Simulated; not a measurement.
Q: BeSe (zinc blende, F-43m) is relaxed with the unnamed program at the PBE level (PAW). What lattice parameters of the conventional cell result?

A: a = 5.178 Å.

Q: Is it a metal or does it have a gap at this level?

A: A gap of 2.67 eV, indirect.

Measured, for comparison: gap (eV) 4.00 [temperature not stated; as given in arXiv:1807.05623] against 2.67; a (Å) 5.139 [temperature not stated; as given in Fabio Bernardini, Maria Peressi, Vincenzo Fiorentini, Physical review. B, Condensed matter (2000), arXiv:cond-mat/0007180] against 5.178. The calculation is for a static lattice.

Symmetry was held in the PBE relaxation; phonons on a q-mesh show no instability. The volume moved by 28 % from the start of the relaxation. Scalar-relativistic: spin–orbit coupling is off unless named, which matters more the heavier the elements.

Potentials: the later of the program's two PAW sets.
